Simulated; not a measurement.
# CO+ (doublet): one geometry, many settings

Aim: run CO+ (doublet) at one geometry under a spread of methods and options, and see what each costs and gives.

Method: the settings change from run to run; program: unnamed code, Gaussian basis.

10 further runs of the same task are left out: 4 that didn't finish, 6 set aside as unsound or not needed. Runs told in other sessions of the task aren't counted.

### Step 1. The system

The geometry is a PBE0/def2-TZVP stationary point (not a proven minimum) of the parent state, kept for this charge and spin.

2 atoms, charge 1, spin multiplicity 2.

Atoms are counted from 1 here; the program's logs count them from 0.

Bond lengths: O1–C2 1.196 Å.

### Step 2. BCCD(T) on UHF/def2-SVP

The input, in.yaml:

```yaml
crystal:
  periodic: [false, false, false]
  atoms:
    - {symbol: O, position_ang: [0.000000, 0.000000, 0.000000]}
    - {symbol: C, position_ang: [0.000000, 0.000000, 1.195530]}
basis:
  gaussian: {orbitals: def2-SVP, fitting: {mean_field: def2-universal-jkfit}}
total_charge: 1
magnetization: {spin_polarized: true, initial_magnetization: 1}
hamiltonian: {pseudopotentials: {relativity: scalar}}
correlation: {method: bccd_t, electrons: outside_noble_gas, diis_vectors: 1}
output: {forces: true}
```

Command:

```console
$ dft run in.yaml --threads 1 --pin off --events-out ev --progress --plain --max-ram 2393MiB
```

Standard output, cut to the lines that bear on the results:

```text
Functional definition: HF
  name "HF"
  cite "Fock, Z. Phys. 61, 126 (1930) doi:10.1007/BF01340294"
  parent pbe
[...]
152 factors; integrals over basis functions are off by at most 1.1e-1 eV
[...]
mean field -3053.44010925 eV, -112.2118543190 hartree, gradient 8.4e-7 eV, S^2 1.266680; 11 other end points of the search recorded, 0 dependent functions left out
determinant -3053.44010925 eV, -112.2118543190 hartree, with singles and doubles -3061.02613964 eV, -112.4906357936 hartree
determinant -3052.01882655 eV, -112.1596231432 hartree, with singles and doubles -3058.72873949 eV, -112.4062078955 hartree
determinant -3047.10387345 eV, -111.9790019480 hartree, with singles and doubles -3053.17719869 eV, -112.2021925342 hartree
determinant -3046.27534721 eV, -111.9485541702 hartree, with singles and doubles -3053.02741889 eV, -112.1966882278 hartree
2 core orbitals not correlated: weight in the atoms' cores, before any rotation towards them, 1.000 or more for the frozen orbitals, at most 0.000 for the correlated occupied ones
reference -3053.44010925 eV, -112.2118543190 hartree; 5, 4 occupied and 21, 22 virtual orbitals, 152 factors
second order -6.61472779 eV of doubles, -0.00000000 eV of singles
cycle   1  -7.41491593 eV  change    1.7e-1 eV  update   4.6e-2
[...]
cycle  47  -7.51050649 eV  change    1.3e-6 eV  update   8.8e-7
perturbative correction -0.49500016 eV, -0.0181909205 hartree
[...]
Total energy: -3061.44561591 eV, -112.5060512623 hartree
Relativity: scalar
Atom 0 at     0.000000     0.000000     0.000000 Å, force    -0.000000    -0.000000     6.854834 eV/Å
Atom 1 at     0.000000     0.000000     1.195530 Å, force     0.000000     0.000000    -6.854834 eV/Å
Dipole moment:    -0.000000     0.000000     0.573894 e Å
```

It took 1.9 s on 1 thread of Arm Neoverse V1, shared host.

From the report: ⟨S²⟩ of the determinant 1.267 (pure doublet: 0.75); correlation -8.0055 eV; largest double amplitude 0.11. 

### Step 3. CCSDT on UHF/6-31G

The input, in.yaml:

```yaml
crystal:
  periodic: [false, false, false]
  atoms:
    - {symbol: O, position_ang: [0.000000, 0.000000, 0.000000]}
    - {symbol: C, position_ang: [0.000000, 0.000000, 1.195530]}
basis:
  gaussian: {orbitals: 6-31G}
total_charge: 1
magnetization: {spin_polarized: true, initial_magnetization: 1}
correlation: {method: ccsdt, electrons: outside_noble_gas}
output: {forces: true}
```

Same command.

Standard output, cut to the lines that bear on the results:

```text
Functional definition: HF
  name "HF"
  cite "Fock, Z. Phys. 61, 126 (1930) doi:10.1007/BF01340294"
  parent pbe
[...]
339 factors; integrals over basis functions are off by at most 4.2e-8 eV
[...]
mean field -3052.67713312 eV, -112.1838154631 hartree, gradient 3.9e-6 eV, S^2 1.374497; 6 other end points of the search recorded, 0 dependent functions left out
determinant -3052.67713312 eV, -112.1838154631 hartree, with singles and doubles -3058.30218834 eV, -112.3905324298 hartree
determinant -3050.94084482 eV, -112.1200080453 hartree, with singles and doubles -3055.51479473 eV, -112.2880976041 hartree
2 core orbitals not correlated: weight in the atoms' cores, before any rotation towards them, 1.000 or more for the frozen orbitals, at most 0.000 for the correlated occupied ones
reference -3052.67713312 eV, -112.1838154631 hartree; 5, 4 occupied and 11, 12 virtual orbitals, 339 factors
second order -4.60521974 eV of doubles, -0.00000000 eV of singles
cycle   1  -4.47171280 eV  change    1.3e-1 eV  update   1.2e-1
[...]
cycle  22  -5.95398467 eV  change    2.8e-7 eV  update   1.3e-7
[...]
Total energy: -3058.63111779 eV, -112.4026203640 hartree
Atom 0 at     0.000000     0.000000     0.000000 Å, force     0.000000     0.000000     3.217850 eV/Å
Atom 1 at     0.000000     0.000000     1.195530 Å, force     0.000000    -0.000000    -3.217850 eV/Å
Dipole moment:     0.000000    -0.000000     0.588184 e Å
```

Run time: 3.4 s. Hardware: 1 thread of Arm Neoverse V1, shared host.

From the report: ⟨S²⟩ of the determinant 1.374 (pure doublet: 0.75); correlation -5.9540 eV; T1 0.095; largest double amplitude 0.14. The determinant of CCSDT (⟨S²⟩ 1.37) is far from a pure spin state, so its energy mixes those of several spin states; high orders of coupled cluster remove much of that, low ones don't.

### Step 4. HF (UHF)/def2-mTZVP

The input, in.yaml:

```yaml
crystal:
  periodic: [false, false, false]
  atoms:
    - {symbol: O, position_ang: [0.000000, 0.000000, 0.000000]}
    - {symbol: C, position_ang: [0.000000, 0.000000, 1.195530]}
basis:
  gaussian: {orbitals: def2-mTZVP}
total_charge: 1
magnetization: {spin_polarized: true, initial_magnetization: 1}
hamiltonian: {xc: hf}
output: {forces: true, orbitals: {seedname: orbitals}}
```

Same command.

Standard output, cut to the lines that bear on the results:

```text
Functional definition: HF
  name "HF"
  cite "Fock, Z. Phys. 61, 126 (1930) doi:10.1007/BF01340294"
  parent pbe
[...]
387 factors; integrals over basis functions are off by at most 7.2e-4 eV
[...]
mean field -3055.29674335 eV, -112.2800843635 hartree, gradient 6.1e-5 eV, S^2 1.260523; 3 other end points of the search recorded, 0 dependent functions left out
[...]
reference -3055.29674335 eV, -112.2800843635 hartree; 7, 6 occupied and 36, 37 virtual orbitals, 387 factors
Total energy: -3055.29674335 eV, -112.2800843635 hartree
Atom 0 at     0.000000     0.000000     0.000000 Å, force    -0.000000     0.000000     9.068219 eV/Å
Atom 1 at     0.000000     0.000000     1.195530 Å, force     0.000000    -0.000000    -9.068219 eV/Å
Dipole moment:    -0.000000    -0.000000     0.604546 e Å
```

Wall time 0.42 s (1 thread of Arm Neoverse V1, shared host).

From the report: ⟨S²⟩ of the determinant 1.261 (pure doublet: 0.75). The determinant of HF (⟨S²⟩ 1.26) is far from a pure spin state, so its energy mixes those of several spin states; that is harmless only where they are near-degenerate.

### Step 5. BCCD(T)/def2-SVP

The input, in.yaml:

```yaml
crystal:
  periodic: [false, false, false]
  atoms:
    - {symbol: O, position_ang: [0.000000, 0.000000, 0.000000]}
    - {symbol: C, position_ang: [0.000000, 0.000000, 1.195530]}
basis:
  gaussian: {orbitals: def2-SVP}
total_charge: 1
magnetization: {spin_polarized: true, initial_magnetization: 1}
hamiltonian: {xc: {name: PBE0}}
correlation: {method: bccd_t, electrons: valence}
scf: {lower_state_search: off}
```

Same command.

Standard output, cut to the lines that bear on the results:

```text
Functional definition: PBE0
  name "PBE0"
  cite "Adamo & Barone, J. Chem. Phys. 110, 6158 (1999) doi:10.1063/1.478522"
  cite "Perdew, Burke & Ernzerhof, Phys. Rev. Lett. 77, 3865 (1996) doi:10.1103/PhysRevLett.77.3865"
  parent pbe
[...]
274 factors; integrals over basis functions are off by at most 1.1e-3 eV
[...]
mean field -3063.15977151 eV, -112.5690453187 hartree, gradient 2.5e-7 eV, S^2 0.787935; 0 other end points of the search recorded, 0 dependent functions left out
2 core orbitals not correlated: weight in the atoms' cores, before any rotation towards them, 1.000 or more for the frozen orbitals, at most 0.000 for the correlated occupied ones
reference -3051.03354919 eV, -112.1234148681 hartree; 5, 4 occupied and 21, 22 virtual orbitals, 274 factors
second order -8.66682767 eV of doubles, -0.28253296 eV of singles
cycle   1  -7.31752796 eV  change     1.6e0 eV  update   1.7e-1
[...]
cycle  16  -8.17811825 eV  change    6.8e-7 eV  update   1.6e-6
perturbative correction -0.49313089 eV, -0.0181222258 hartree
Total energy: -3059.70479833 eV, -112.4420773963 hartree
Checks for a lower state left out: stability, starts, cluster_reference, orbital_swaps, neighbouring_geometries, increment
```

It took 0.75 s on 1 thread of Arm Neoverse V1, shared host.

From the report: ⟨S²⟩ of the determinant 0.788 (pure doublet: 0.75); correlation -8.6712 eV; largest double amplitude 0.11.

### Step 6. CCSDT(Q)/B/cc-pVDZ

The input, in.yaml:

```yaml
crystal:
  periodic: [false, false, false]
  atoms:
    - {symbol: O, position_ang: [0.000000, 0.000000, 0.000000]}
    - {symbol: C, position_ang: [0.000000, 0.000000, 1.195530]}
basis:
  gaussian: {orbitals: cc-pVDZ}
total_charge: 1
magnetization: {spin_polarized: true, initial_magnetization: 1}
hamiltonian: {xc: {name: B3LYP}}
correlation: {method: ccsdt_q_b, electrons: all}
output: {forces: true}
```

Launched as before.

Standard output, cut to the lines that bear on the results:

```text
Functional definition: B3LYP
  name "B3LYP"
  cite "Stephens, Devlin, Chabalowski & Frisch, J. Phys. Chem. 98, 11623 (1994) doi:10.1021/j100096a001"
  cite "Becke, Phys. Rev. A 38, 3098 (1988) doi:10.1103/PhysRevA.38.3098"
  cite "Lee, Yang & Parr, Phys. Rev. B 37, 785 (1988) doi:10.1103/PhysRevB.37.785"
  cite "Vosko, Wilk & Nusair, Can. J. Phys. 58, 1200 (1980) doi:10.1139/p80-159"
[...]
468 factors; integrals over basis functions are off by at most 1.4e-7 eV
[...]
mean field -3069.24810725 eV, -112.7927875305 hartree, gradient 5.2e-6 eV, S^2 0.769781; 0 other end points of the search recorded, 0 dependent functions left out
reference -3053.72973951 eV, -112.2224980345 hartree; 7, 6 occupied and 21, 22 virtual orbitals, 468 factors
second order -8.95351308 eV of doubles, -0.37964928 eV of singles
cycle   1  -7.62034452 eV  change     1.7e0 eV  update   1.9e-1
[...]
cycle  21  -8.95494726 eV  change   -5.0e-8 eV  update   5.3e-7
perturbative correction -0.06778648 eV, -0.0024911071 hartree
[...]
Total energy: -3062.75247324 eV, -112.5540773836 hartree
Atom 0 at     0.000000     0.000000     0.000000 Å, force    -0.000000     0.000000     5.885012 eV/Å
Atom 1 at     0.000000     0.000000     1.195530 Å, force     0.000000     0.000000    -5.885012 eV/Å
Dipole moment:     0.000000     0.000000     0.548991 e Å
```

Wall time 2 min (1 thread of Arm Neoverse V1, shared host); peak memory 1.4 GiB.

From the report: ⟨S²⟩ of the determinant 0.770 (pure doublet: 0.75); correlation -9.0227 eV; T1 0.007; largest double amplitude 0.12. The orbitals are Kohn-Sham ones, so correlation energy and T1 don't compare with those on Hartree-Fock orbitals.

### Step 7. All runs side by side

Where basis and cores are those of an earlier FCI/6-31G run (-3058.6691 eV), and the records show the same count of frozen orbitals and kind of state, the miss against it is given; a blank cell means that this couldn't be shown.

```csv
level,correlated,functions,energy (eV),from FCI (meV),time
BCCD(T) on UHF/def2-SVP (relativity set),outside noble gas,28,-3061.4456,,1.9 s
CCSDT on UHF/6-31G,outside noble gas,18,-3058.6311,37.9,3.4 s
HF (UHF)/def2-mTZVP,,43,-3055.2967,,0.42 s
BCCD(T)/def2-SVP (on PBE0 orbitals),valence,28,-3059.7048,,0.75 s
CCSDT(Q)/B/cc-pVDZ (on B3LYP orbitals),all,28,-3062.7525,,2 min
```

### Step 8. Results

```
quantity                                          value
    runs                                              5
quickest                    HF (UHF)/def2-mTZVP, 0.42 s
 slowest  CCSDT(Q)/B/cc-pVDZ (on B3LYP orbitals), 2 min
```

**Reading.** Total energies in different bases, with other cores or another treatment of relativity can't be set against each other. CCSDT(Q)/B/cc-pVDZ (on B3LYP orbitals) took 291 times as long as HF (UHF)/def2-mTZVP; the jobs differ in more than the method.
